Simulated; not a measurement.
# AlClO (triplet): correlated methods under varied settings at a displaced geometry (v1)

Aim: run AlClO (triplet) at one geometry under a spread of methods and options, and see what each costs and gives.

The runs use an electronic-structure code, Gaussian basis; the settings change from run to run.

36 further runs of the same task are left out: 11 for a known fault of the program, 12 that didn't finish, 13 set aside as unsound or not needed.

## 1. The geometry

The geometry is a PBE0/def2-TZVP stationary point (not a proven minimum) with its atoms shifted at random (size 0.040 Å).

3 atoms, charge 0, spin multiplicity 3.

Atoms are counted from 1 here; the program's logs count them from 0.

Bond lengths: Al1–O2 1.731 Å, Al1–Cl3 2.169 Å. Angles: O2–Al1–Cl3 111.9°.

## 2. BCCD on ROHF/def2-SVP

in.yaml reads:

```yaml
crystal:
  periodic: [false, false, false]
  atoms:
    - {symbol: Al, position_ang: [-0.021134, -0.634286, 0.652105]}
    - {symbol: O, position_ang: [-0.021967, 0.590220, 1.875634]}
    - {symbol: Cl, position_ang: [0.025997, 0.216367, -1.342730]}
basis:
  gaussian: {orbitals: def2-SVP}
magnetization: {spin_polarized: false, initial_magnetization: 2}
correlation: {method: bccd, electrons: outside_noble_gas}
```

Started as:

```sh
$ dft run in.yaml --threads 1 --pin off --events-out ev --progress --plain --max-ram 2393MiB
```

What it wrote (excerpt; [...] marks lines left out):

```text
Functional definition: HF
  name "HF"
  cite "Fock, Z. Phys. 61, 126 (1930) doi:10.1007/BF01340294"
  parent pbe
[...]
445 factors; integrals over basis functions are off by at most 8.0e-4 eV
[...]
mean field -21116.77973703 eV, -776.0273418686 hartree, gradient 1.4e-6 eV, S^2 2.000000; 17 other end points of the search recorded, 0 dependent functions left out
[...]
determinant -21116.77973703 eV, -776.0273418686 hartree, with singles and doubles -21125.98648652 eV, -776.3656836718 hartree
determinant -21116.59413397 eV, -776.0205210817 hartree, with singles and doubles -21125.78273932 eV, -776.3581961001 hartree
determinant -21115.27598950 eV, -775.9720801661 hartree, with singles and doubles -21124.54390561 eV, -776.3126698010 hartree
determinant -21112.71677044 eV, -775.8780306003 hartree, with singles and doubles -21122.24044850 eV, -776.2280193137 hartree
determinant -21111.96751754 eV, -775.8504960639 hartree, with singles and doubles -21121.65985642 eV, -776.2066829480 hartree
determinant -21116.77973703 eV, -776.0273418686 hartree, with singles and doubles -21125.99015116 eV, -776.3658183447 hartree
determinant -21116.59413397 eV, -776.0205210817 hartree, with singles and doubles -21125.78474570 eV, -776.3582698333 hartree
11 core orbitals not correlated: weight in the atoms' cores, before any rotation towards them, 1.000 or more for the frozen orbitals, at most 0.000 for the correlated occupied ones
reference -21116.77973703 eV, -776.0273418686 hartree; 9, 7 occupied and 30, 32 virtual orbitals, 445 factors
second order -8.38864591 eV of doubles, -0.08151806 eV of singles
cycle   1  -9.19094025 eV  change    1.9e-2 eV  update   1.0e-2
[...]
cycle  10  -9.19054608 eV  change    9.8e-6 eV  update   1.8e-5
Total energy: -21125.97028311 eV, -776.3650882074 hartree
```

Run time: 28 s. Hardware: 1 thread of Intel Xeon at 2.50GHz, shared host.

From the report: correlation -9.1905 eV; largest double amplitude 0.03.

## 3. CISD/def2-SVP

Edit in.yaml of step 2 so:

```diff
@@ -9,2 +9,3 @@
 magnetization: {spin_polarized: false, initial_magnetization: 2}
-correlation: {method: bccd, electrons: outside_noble_gas}
+correlation: {active_space: {ras: {orbitals: [7, 2, 30], electrons: 16, max_holes: 2, max_particles: 2}, fixed_orbitals: true}}
+output: {forces: true}
```

Same command.

What it wrote (excerpt; [...] marks lines left out):

```text
Functional definition: HF
  name "HF"
  cite "Fock, Z. Phys. 61, 126 (1930) doi:10.1007/BF01340294"
  parent pbe
[...]
445 factors; integrals over basis functions are off by at most 8.0e-4 eV
[...]
mean field -21116.77973703 eV, -776.0273418686 hartree, gradient 1.4e-6 eV, S^2 2.000000; 16 other end points of the search recorded, 0 dependent functions left out
reference -21116.77973703 eV, -776.0273418686 hartree; 20, 18 occupied and 30, 32 virtual orbitals, 445 factors
state -21125.21313850 eV, -776.3372636563 hartree
[...]
Total energy: -21125.21313850 eV, -776.3372636563 hartree
Atom 0 at    -0.021134    -0.634286     0.652105 Å, force     0.024571    -0.012292    -1.476881 eV/Å
Atom 1 at    -0.021967     0.590220     1.875634 Å, force    -0.001900     0.462660     0.556835 eV/Å
Atom 2 at     0.025997     0.216367    -1.342730 Å, force    -0.022671    -0.450368     0.920046 eV/Å
Dipole moment:    -0.010342    -0.491180     0.145828 e Å
```

It took 30 s on 1 thread of Intel Xeon at 2.50GHz, shared host.

From the report: 193,043 determinants.

## 4. BCCD(T) on UHF/STO-3G

in.yaml reads:

```yaml
crystal:
  periodic: [false, false, false]
  atoms:
    - {symbol: Al, position_ang: [-0.021134, -0.634286, 0.652105]}
    - {symbol: O, position_ang: [-0.021967, 0.590220, 1.875634]}
    - {symbol: Cl, position_ang: [0.025997, 0.216367, -1.342730]}
basis:
  gaussian: {orbitals: STO-3G}
magnetization: {spin_polarized: true, initial_magnetization: 2}
correlation: {method: bccd_t, electrons: outside_noble_gas}
```

Launched as before.

What it wrote (excerpt; [...] marks lines left out):

```text
Functional definition: HF
  name "HF"
  cite "Fock, Z. Phys. 61, 126 (1930) doi:10.1007/BF01340294"
  parent pbe
[...]
258 factors; integrals over basis functions are off by at most 1.4e-5 eV
[...]
mean field -20884.44134686 eV, -767.4890635142 hartree, gradient 2.7e-6 eV, S^2 2.017833; 6 other end points of the search recorded, 0 dependent functions left out
determinant -20884.44134686 eV, -767.4890635142 hartree, with singles and doubles -20885.64993172 eV, -767.5334781888 hartree
determinant -20884.26456466 eV, -767.4825668881 hartree, with singles and doubles -20885.42365088 eV, -767.5251625214 hartree
determinant -20881.62582926 eV, -767.3855951509 hartree, with singles and doubles -20882.79477133 eV, -767.4285529797 hartree
determinant -20884.44134686 eV, -767.4890635142 hartree, with singles and doubles -20885.65144358 eV, -767.5335337485 hartree
determinant -20884.26456466 eV, -767.4825668881 hartree, with singles and doubles -20885.42410697 eV, -767.5251792824 hartree
11 core orbitals not correlated: weight in the atoms' cores, before any rotation towards them, 1.000 or more for the frozen orbitals, at most 0.000 for the correlated occupied ones
reference -20884.44134686 eV, -767.4890635142 hartree; 9, 7 occupied and 3, 5 virtual orbitals, 258 factors
second order -0.87543633 eV of doubles, -0.00000000 eV of singles
cycle   1  -1.19003555 eV  change    2.0e-2 eV  update   1.2e-2
[...]
cycle   9  -1.17958107 eV  change   -3.7e-6 eV  update   1.8e-5
perturbative correction -0.11120719 eV, -0.0040867888 hartree
Total energy: -20885.73213512 eV, -767.5364991079 hartree
```

Wall time 2.3 s (1 thread of Intel Xeon at 2.50GHz, shared host).

From the report: ⟨S²⟩ of the determinant 2.018 (pure triplet: 2.00); correlation -1.2908 eV; largest double amplitude 0.05.

## 5. CCSD(T)/cc-pVDZ

Edit in.yaml of step 4 so:

```diff
@@ -7,4 +7,6 @@
 basis:
-  gaussian: {orbitals: STO-3G}
+  gaussian: {orbitals: cc-pVDZ}
 magnetization: {spin_polarized: true, initial_magnetization: 2}
-correlation: {method: bccd_t, electrons: outside_noble_gas}
+hamiltonian: {xc: {name: PBE}}
+correlation: {method: ccsd_t, electrons: valence}
+accuracy: high
```

The command is unchanged.

What it wrote (excerpt; [...] marks lines left out):

```text
Functional definition: PBE
  name "PBE"
  cite "Perdew, Burke & Ernzerhof, Phys. Rev. Lett. 77, 3865 (1996) doi:10.1103/PhysRevLett.77.3865"
  parent pbe
[...]
1010 factors; integrals over basis functions are off by at most 3.0e-9 eV
[...]
mean field -21155.19964329 eV, -777.4392473815 hartree, gradient 4.0e-8 eV, S^2 2.003325; 8 other end points of the search recorded, 0 dependent functions left out
11 core orbitals not correlated: weight in the atoms' cores, before any rotation towards them, 1.000 or more for the frozen orbitals, at most 0.000 for the correlated occupied ones
reference -21123.61091225 eV, -776.2783829276 hartree; 9, 7 occupied and 30, 32 virtual orbitals, 1010 factors
second order -9.40316810 eV of doubles, -0.74016531 eV of singles
cycle   1  -9.69520104 eV  change    4.4e-1 eV  update   1.3e-1
[...]
cycle  33  -10.21889704 eV  change  -8.0e-10 eV  update  7.8e-10
perturbative correction -0.25164224 eV, -0.0092476817 hartree
Total energy: -21134.08145153 eV, -776.6631681488 hartree
```

Wall time 38 s (1 thread of Intel Xeon at 2.50GHz, shared host).

From the report: ⟨S²⟩ of the determinant 2.003 (pure triplet: 2.00); correlation -10.4705 eV; T1 0.039; largest double amplitude 0.04. The orbitals are Kohn-Sham ones, so correlation energy and T1 don't compare with those on Hartree-Fock orbitals.

## 6. BCCD on UHF/6-31G*

Edit in.yaml of step 5 so:

```diff
@@ -7,6 +7,5 @@
 basis:
-  gaussian: {orbitals: cc-pVDZ}
+  gaussian: {orbitals: "6-31G*"}
 magnetization: {spin_polarized: true, initial_magnetization: 2}
-hamiltonian: {xc: {name: PBE}}
-correlation: {method: ccsd_t, electrons: valence}
-accuracy: high
+hamiltonian: {pseudopotentials: {relativity: scalar}}
+correlation: {method: bccd, electrons: valence}
```

Launched as before.

What it wrote (excerpt; [...] marks lines left out):

```text
Functional definition: HF
  name "HF"
  cite "Fock, Z. Phys. 61, 126 (1930) doi:10.1007/BF01340294"
  parent pbe
[...]
454 factors; integrals over basis functions are off by at most 8.3e-4 eV
[...]
mean field -21169.93481812 eV, -777.9807550686 hartree, gradient 4.5e-6 eV, S^2 2.009242; 11 other end points of the search recorded, 0 dependent functions left out
determinant -21169.93481812 eV, -777.9807550686 hartree, with singles and doubles -21178.81009626 eV, -778.3069155244 hartree
determinant -21169.75010473 eV, -777.9739669769 hartree, with singles and doubles -21178.60907447 eV, -778.2995281099 hartree
determinant -21168.34350826 eV, -777.9222755098 hartree, with singles and doubles -21177.28234453 eV, -778.2507716839 hartree
determinant -21169.93481812 eV, -777.9807550686 hartree, with singles and doubles -21178.81349951 eV, -778.3070405918 hartree
determinant -21169.75010473 eV, -777.9739669769 hartree, with singles and doubles -21178.61084346 eV, -778.2995931191 hartree
11 core orbitals not correlated: weight in the atoms' cores, before any rotation towards them, 1.000 or more for the frozen orbitals, at most 0.000 for the correlated occupied ones
reference -21169.93481812 eV, -777.9807550686 hartree; 9, 7 occupied and 33, 35 virtual orbitals, 454 factors
second order -8.12815882 eV of doubles, -0.00000000 eV of singles
cycle   1  -8.85664957 eV  change    2.2e-2 eV  update   1.1e-2
[...]
cycle   8  -8.85520693 eV  change    9.8e-6 eV  update   1.9e-5
Total energy: -21178.79002504 eV, -778.3061779209 hartree
Relativity: scalar
```

It took 22 s on 1 thread of Intel Xeon at 2.50GHz, shared host.

From the report: ⟨S²⟩ of the determinant 2.009 (pure triplet: 2.00); correlation -8.8552 eV; largest double amplitude 0.03.

## 7. All runs side by side

Where basis and cores are those of an earlier UCCSDT(Q)/cc-pVDZ run (-21134.2865 eV), and the state is the same kind, the miss against it is given.

```csv
level,correlated,functions,energy (eV),from UCCSDT(Q) (meV),time
BCCD on ROHF/def2-SVP,outside noble gas,50,-21125.9703,,28 s
CISD/def2-SVP,outside noble gas,50,-21125.2131,,30 s
BCCD(T) on UHF/STO-3G,outside noble gas,23,-20885.7321,,2.3 s
CCSD(T)/cc-pVDZ (on PBE orbitals),valence,50,-21134.0815,205.1,38 s
BCCD on UHF/6-31G* (relativity set),valence,53,-21178.7900,,22 s
```

## 8. Outcome

| quantity | value |
| --- | --- |
| runs | 5 |
| quickest | BCCD(T) on UHF/STO-3G, 2.3 s |
| slowest | CCSD(T)/cc-pVDZ (on PBE orbitals), 38 s |

What this shows: Total energies in different bases, with other cores or another treatment of relativity can't be set against each other. CCSD(T)/cc-pVDZ (on PBE orbitals) took 16 times as long as BCCD(T) on UHF/STO-3G; the jobs differ in more than the method. Cores frozen from Kohn-Sham orbitals shift the total energy.
